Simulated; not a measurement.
# The phosphorus atom (quartet): density functionals in def2-QZVPP

What do functionals of several rungs give for the phosphorus atom (quartet)?

Method: def2-QZVPP, all electrons in the functionals, frozen cores in the correlation of double hybrids and RPA; program: unnamed code, Gaussian basis.

The runs, in order: SPW92, PBE, BLYP, revPBE, r2SCAN, B97M-V, PBE0, B3LYP, r2SCANh, r2SCAN0, BHLYP, CAM-B3LYP, wB97X-V, wB97M-V, HSE06, B2PLYP, PBE-QIDH.

### 1 The atom

A free atom, in its lowest state of this spin that the program finds.

1 atom, charge 0, spin multiplicity 4.

No dispersion term is added; B97M-V, wB97X-V, wB97M-V hold VV10 nonlocal correlation. B3LYP takes the VWN-RPA correlation. HSE06 is the plane-wave form.

### 2 SPW92 (unrestricted)

in.yaml

```yaml
crystal:
  periodic: [false, false, false]
  atoms:
    - {symbol: P, position_ang: [0.000000, 0.000000, 0.000000]}
basis:
  gaussian: {orbitals: "def2-QZVPP.json"}
magnetization: {spin_polarized: true, initial_magnetization: 3}
hamiltonian: {xc: {name: SPW92}}
```

Run with:

```console
$ dft run in.yaml --threads 1 --pin off --events-out ev --progress --plain --max-ram 2611MiB
```

The log of the run:

```text
Functional definition: SPW92
  name "SPW92"
  cite "Dirac, Proc. Camb. Phil. Soc. 26, 376 (1930) doi:10.1017/S0305004100016108"
  cite "Slater, Phys. Rev. 81, 385 (1951) doi:10.1103/PhysRev.81.385"
  cite "Perdew & Wang, Phys. Rev. B 45, 13244 (1992) doi:10.1103/PhysRevB.45.13244"
  exchange = slater_x
  correlation = pw_c
342 factors; their error is unknown
mean field evaluation 1: about -9251.7221 eV, gradient 4.3e0 eV
mean field evaluation 2: about -9251.7929 eV, gradient 3.7e0 eV
mean field evaluation 4: about -9251.8552 eV, gradient 2.3e-2 eV
mean field evaluation 8: about -9251.8531 eV, gradient 8.8e-5 eV
mean field -9251.85313477 eV, -339.9993315714 hartree, gradient 5.6e-6 eV, S^2 3.750585; 0 other end points of the search recorded, 0 dependent functions left out
reference -9251.85315779 eV, -339.9993324174 hartree; 9, 6 occupied and 61, 64 virtual orbitals, 342 factors
Total energy: -9251.85315779 eV, -339.9993324174 hartree
```

It took 0.49 s on 1 thread of Intel Xeon, shared host.

From the report: ⟨S²⟩ of the determinant 3.751 (pure quartet: 3.75).

### 3 PBE (unrestricted)

in.yaml, as its differences from that of step 2:

```diff
@@ -7,2 +7,3 @@
 magnetization: {spin_polarized: true, initial_magnetization: 3}
-hamiltonian: {xc: {name: SPW92}}
+hamiltonian: {xc: {name: PBE}}
+output: {orbitals: {seedname: orbitals}}
```

Launched as before.

The log of the run:

```text
Functional definition: PBE
  name "PBE"
  cite "Perdew, Burke & Ernzerhof, Phys. Rev. Lett. 77, 3865 (1996) doi:10.1103/PhysRevLett.77.3865"
  parent pbe
  parameter kappa = 0.804
  parameter beta = 0.06672455060314922
  exchange = pbe_x(kappa = kappa, mu = beta*pi^2/3)
  correlation = pbe_c(beta = beta)
342 factors; their error is unknown
mean field evaluation 1: about -9282.0756 eV, gradient 4.5e0 eV
mean field evaluation 2: about -9282.1537 eV, gradient 3.9e0 eV
mean field evaluation 4: about -9282.2128 eV, gradient 3.0e-2 eV
mean field evaluation 8: about -9282.2109 eV, gradient 3.5e-5 eV
mean field -9282.21092140 eV, -341.1149596531 hartree, gradient 3.5e-5 eV, S^2 3.750448; 0 other end points of the search recorded, 0 dependent functions left out
reference -9282.21095190 eV, -341.1149607739 hartree; 9, 6 occupied and 61, 64 virtual orbitals, 342 factors
Total energy: -9282.21095190 eV, -341.1149607739 hartree
```

Wall time 0.66 s (1 thread of Intel Xeon, shared host).

From the report: ⟨S²⟩ of the determinant 3.750 (pure quartet: 3.75).

### 4 BLYP (unrestricted)

in.yaml, as its differences from that of step 3:

```diff
@@ -7,3 +7,2 @@
 magnetization: {spin_polarized: true, initial_magnetization: 3}
-hamiltonian: {xc: {name: PBE}}
-output: {orbitals: {seedname: orbitals}}
+hamiltonian: {xc: {name: BLYP}}
```

Launched as before.

The log of the run:

```text
Functional definition: BLYP
  name "BLYP"
  cite "Becke, Phys. Rev. A 38, 3098 (1988) doi:10.1103/PhysRevA.38.3098"
  cite "Lee, Yang & Parr, Phys. Rev. B 37, 785 (1988) doi:10.1103/PhysRevB.37.785"
  parameter beta = 0.0042
  parameter a = 0.04918
  parameter b = 0.132
  parameter c = 0.2533
  parameter d = 0.349
  exchange = b88_x(beta = beta)
  correlation = lyp_c(a = a, b = b, c = c, d = d)
342 factors; their error is unknown
mean field evaluation 1: about -9286.4606 eV, gradient 5.2e0 eV
mean field evaluation 2: about -9286.5406 eV, gradient 4.8e0 eV
mean field evaluation 4: about -9286.6281 eV, gradient 2.9e-2 eV
mean field evaluation 8: about -9286.6260 eV, gradient 4.4e-5 eV
mean field -9286.62600232 eV, -341.2772108841 hartree, gradient 4.4e-5 eV, S^2 3.750676; 0 other end points of the search recorded, 0 dependent functions left out
reference -9286.62621035 eV, -341.2772185290 hartree; 9, 6 occupied and 61, 64 virtual orbitals, 342 factors
Total energy: -9286.62621035 eV, -341.2772185290 hartree
```

It took 0.65 s on 1 thread of Intel Xeon, shared host.

From the report: ⟨S²⟩ of the determinant 3.751 (pure quartet: 3.75).

### 5 revPBE (unrestricted)

in.yaml, as its differences from that of step 4:

```diff
@@ -7,2 +7,2 @@
 magnetization: {spin_polarized: true, initial_magnetization: 3}
-hamiltonian: {xc: {name: BLYP}}
+hamiltonian: {xc: {name: revPBE}}
```

Launched as before.

The log of the run:

```text
Functional definition: revPBE
  name "revPBE"
  cite "Zhang & Yang, Phys. Rev. Lett. 80, 890 (1998) doi:10.1103/PhysRevLett.80.890"
  cite "Perdew, Burke & Ernzerhof, Phys. Rev. Lett. 77, 3865 (1996) doi:10.1103/PhysRevLett.77.3865"
  parameter kappa = 1.245
  parameter beta = 0.06672455060314922
  exchange = pbe_x(kappa = kappa, mu = beta*pi^2/3)
  correlation = pbe_c(beta = beta)
342 factors; their error is unknown
mean field evaluation 1: about -9284.7325 eV, gradient 4.4e0 eV
mean field evaluation 2: about -9284.8095 eV, gradient 3.7e0 eV
mean field evaluation 4: about -9284.8618 eV, gradient 3.8e-2 eV
mean field evaluation 8: about -9284.8599 eV, gradient 6.9e-5 eV
mean field -9284.85992326 eV, -341.2123086755 hartree, gradient 3.2e-6 eV, S^2 3.750527; 0 other end points of the search recorded, 0 dependent functions left out
reference -9284.85996145 eV, -341.2123100791 hartree; 9, 6 occupied and 61, 64 virtual orbitals, 342 factors
Total energy: -9284.85996145 eV, -341.2123100791 hartree
```

Wall time 0.66 s (1 thread of Intel Xeon, shared host).

From the report: ⟨S²⟩ of the determinant 3.751 (pure quartet: 3.75).

### 6 r2SCAN (unrestricted)

in.yaml, as its differences from that of step 5:

```diff
@@ -7,2 +7,2 @@
 magnetization: {spin_polarized: true, initial_magnetization: 3}
-hamiltonian: {xc: {name: revPBE}}
+hamiltonian: {xc: {name: r2SCAN}}
```

Same command.

The log of the run:

```text
Functional definition: r2SCAN
  name "r2SCAN"
  cite "Furness, Kaplan, Ning, Perdew & Sun, J. Phys. Chem. Lett. 11, 8208 (2020) doi:10.1021/acs.jpclett.0c02405"
  cite "Furness, Kaplan, Ning, Perdew & Sun, J. Phys. Chem. Lett. 11, 9248 (2020) doi:10.1021/acs.jpclett.0c03077"
  parent r2scan
  parameter k0 = 0.174
  parameter k1 = 0.065
  parameter a1 = 4.9479
  exchange = r2scan_x(k0 = k0, k1 = k1, a1 = a1)
  correlation = r2scan_c
342 factors; their error is unknown
mean field evaluation 1: about -9285.7617 eV, gradient 4.3e0 eV
mean field evaluation 2: about -9285.8342 eV, gradient 2.7e0 eV
mean field evaluation 4: about -9285.8545 eV, gradient 7.4e-2 eV
mean field evaluation 8: about -9285.8510 eV, gradient 1.3e-3 eV
mean field -9285.85099802 eV, -341.2487300015 hartree, gradient 2.2e-5 eV, S^2 3.750349; 0 other end points of the search recorded, 0 dependent functions left out
reference -9285.85100847 eV, -341.2487303853 hartree; 9, 6 occupied and 61, 64 virtual orbitals, 342 factors
Total energy: -9285.85100847 eV, -341.2487303853 hartree
```

It took 1.4 s on 1 thread of Intel Xeon, shared host.

From the report: ⟨S²⟩ of the determinant 3.750 (pure quartet: 3.75).

### 7 B97M-V (unrestricted)

in.yaml, as its differences from that of step 6:

```diff
@@ -7,2 +7,2 @@
 magnetization: {spin_polarized: true, initial_magnetization: 3}
-hamiltonian: {xc: {name: r2SCAN}}
+hamiltonian: {xc: {name: B97M-V}}
```

The command is unchanged.

The log of the run (excerpt; [...] marks lines left out):

```text
Functional definition: B97M-V
  name "B97M-V"
  cite "Mardirossian & Head-Gordon, J. Chem. Phys. 142, 074111 (2015) doi:10.1063/1.4907719"
  cite "Becke, J. Chem. Phys. 107, 8554 (1997) doi:10.1063/1.475007"
  cite "Vydrov & Van Voorhis, J. Chem. Phys. 133, 244103 (2010) doi:10.1063/1.3521275"
  # Of w^i u^j: cxij and so on, Table III.
[...]
  gx(w, u) = cx00 + cx01*u + cx02*u^2 + (cx10 + cx11*u)*w
  gss(w, u) = css00 + css02*u^2 + css10*w + (css32*w^3 + css42*w^4)*u^2
  gos(w, u) = cos00 + cos01*u + cos03*u^3 + cos10*w + cos32*w^3*u^2
[...]
      + integral(e_c_pw_mod_opposite_spin*gos(b97_w_opposite, b97_u_opposite)) + vv10(b, c)
342 factors; their error is unknown
[...]
mean field -9283.95384325 eV, -341.1790108497 hartree, gradient 1.2e-5 eV, S^2 3.752811; 0 other end points of the search recorded, 0 dependent functions left out
reference -9283.95388270 eV, -341.1790122994 hartree; 9, 6 occupied and 61, 64 virtual orbitals, 342 factors
Total energy: -9283.95388270 eV, -341.1790122994 hartree
```

It took 1.6 s on 1 thread of Intel Xeon, shared host.

From the report: ⟨S²⟩ of the determinant 3.753 (pure quartet: 3.75).

### 8 PBE0 (unrestricted)

in.yaml, as its differences from that of step 7:

```diff
@@ -7,2 +7,3 @@
 magnetization: {spin_polarized: true, initial_magnetization: 3}
-hamiltonian: {xc: {name: B97M-V}}
+hamiltonian: {xc: {name: PBE0}}
+output: {orbitals: {seedname: orbitals}}
```

Same command.

The log of the run:

```text
Functional definition: PBE0
  name "PBE0"
  cite "Adamo & Barone, J. Chem. Phys. 110, 6158 (1999) doi:10.1063/1.478522"
  cite "Perdew, Burke & Ernzerhof, Phys. Rev. Lett. 77, 3865 (1996) doi:10.1103/PhysRevLett.77.3865"
  parent pbe
  parameter a = 0.25
  parameter kappa = 0.804
  parameter beta = 0.06672455060314922
  exchange = (1 - a)*pbe_x(kappa = kappa, mu = beta*pi^2/3) + a*exact_x
  correlation = pbe_c(beta = beta)
374 factors; their error is unknown
mean field evaluation 1: about -9282.9614 eV, gradient 3.5e0 eV
mean field evaluation 2: about -9283.0181 eV, gradient 2.0e0 eV
mean field evaluation 4: about -9283.0282 eV, gradient 4.1e-2 eV
mean field evaluation 8: about -9283.0443 eV, gradient 4.3e-4 eV
mean field -9283.04429149 eV, -341.1455854389 hartree, gradient 2.0e-5 eV, S^2 3.750366; 0 other end points of the search recorded, 0 dependent functions left out
reference -9283.04431464 eV, -341.1455862897 hartree; 9, 6 occupied and 61, 64 virtual orbitals, 374 factors
Total energy: -9283.04431464 eV, -341.1455862897 hartree
```

Run time: 1.1 s. Hardware: 1 thread of Intel Xeon, shared host.

From the report: ⟨S²⟩ of the determinant 3.750 (pure quartet: 3.75).

### 9 B3LYP (unrestricted)

in.yaml, as its differences from that of step 8:

```diff
@@ -7,3 +7,2 @@
 magnetization: {spin_polarized: true, initial_magnetization: 3}
-hamiltonian: {xc: {name: PBE0}}
-output: {orbitals: {seedname: orbitals}}
+hamiltonian: {xc: {name: B3LYP}}
```

Launched as before.

The log of the run:

```text
Functional definition: B3LYP
  name "B3LYP"
  cite "Stephens, Devlin, Chabalowski & Frisch, J. Phys. Chem. 98, 11623 (1994) doi:10.1021/j100096a001"
  cite "Becke, Phys. Rev. A 38, 3098 (1988) doi:10.1103/PhysRevA.38.3098"
  cite "Lee, Yang & Parr, Phys. Rev. B 37, 785 (1988) doi:10.1103/PhysRevB.37.785"
  cite "Vosko, Wilk & Nusair, Can. J. Phys. 58, 1200 (1980) doi:10.1139/p80-159"
  parameter a0 = 0.2
  parameter ax = 0.72
  parameter ac = 0.81
  exchange = (1 - a0 - ax)*slater_x + ax*b88_x + a0*exact_x
  correlation = (1 - ac)*vwn_rpa_c + ac*lyp_c
367 factors; their error is unknown
mean field evaluation 1: about -9286.9349 eV, gradient 4.1e0 eV
mean field evaluation 2: about -9287.0038 eV, gradient 2.8e0 eV
mean field evaluation 4: about -9287.0264 eV, gradient 3.8e-2 eV
mean field evaluation 8: about -9287.0388 eV, gradient 2.1e-4 eV
mean field -9287.03880797 eV, -341.2923812118 hartree, gradient 1.2e-5 eV, S^2 3.750618; 0 other end points of the search recorded, 0 dependent functions left out
reference -9287.03896678 eV, -341.2923870481 hartree; 9, 6 occupied and 61, 64 virtual orbitals, 367 factors
Total energy: -9287.03896678 eV, -341.2923870481 hartree
```

Wall time 0.72 s (1 thread of Intel Xeon, shared host).

From the report: ⟨S²⟩ of the determinant 3.751 (pure quartet: 3.75).

### 10 r2SCANh (unrestricted)

in.yaml, as its differences from that of step 9:

```diff
@@ -7,2 +7,2 @@
 magnetization: {spin_polarized: true, initial_magnetization: 3}
-hamiltonian: {xc: {name: B3LYP}}
+hamiltonian: {xc: {name: r2SCANh}}
```

Same command.

The log of the run (excerpt; [...] marks lines left out):

```text
Functional definition: r2SCANh
  name "r2SCANh"
  cite "Bursch, Neugebauer, Ehlert & Grimme, J. Chem. Phys. 156, 134105 (2022) doi:10.1063/5.0086040"
  cite "Furness, Kaplan, Ning, Perdew & Sun, J. Phys. Chem. Lett. 11, 8208 (2020) doi:10.1021/acs.jpclett.0c02405"
  cite "Furness, Kaplan, Ning, Perdew & Sun, J. Phys. Chem. Lett. 11, 9248 (2020) doi:10.1021/acs.jpclett.0c03077"
  parent r2scan
[...]
342 factors; their error is unknown
[...]
mean field -9285.83408390 eV, -341.2481084190 hartree, gradient 1.7e-5 eV, S^2 3.750354; 0 other end points of the search recorded, 0 dependent functions left out
reference -9285.83409343 eV, -341.2481087691 hartree; 9, 6 occupied and 61, 64 virtual orbitals, 342 factors
Total energy: -9285.83409343 eV, -341.2481087691 hartree
```

It took 1.5 s on 1 thread of Intel Xeon, shared host.

From the report: ⟨S²⟩ of the determinant 3.750 (pure quartet: 3.75).

[end of part 1 of 2]
